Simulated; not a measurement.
Band gap of 1T (CdI2-type) HfS2 at the PBE-D3(BJ) cell as the share of exact exchange is varied in the full-range PBE0 form (plane-wave PAW, no spin–orbit coupling; the standard share is 25 %).

```json
[
 {"exact exchange (%)": "10", "gap (eV)": "___"},
 {"exact exchange (%)": "20", "gap (eV)": "___"},
 {"exact exchange (%)": "35", "gap (eV)": "___"},
 {"exact exchange (%)": "50", "gap (eV)": "3.96"}
]
```

Question: What belongs in the gaps?

Answer: 
- 10, gap (eV): 1.42
- 20, gap (eV): 2.03
- 35, gap (eV): 2.97

Where the gap is open it grows by about 0.63 eV for each 10 % of exact exchange.

The reference gap, 1.8 eV (measured, temperature not stated, not corrected to a static lattice, fundamental, indirect, sources range from 1.80 to 1.96; as tabulated in Rybak et al. (2022), arXiv:2210.12074), is met at about 16 %; that share is tuned to the measurement and also absorbs what the calculation leaves out.
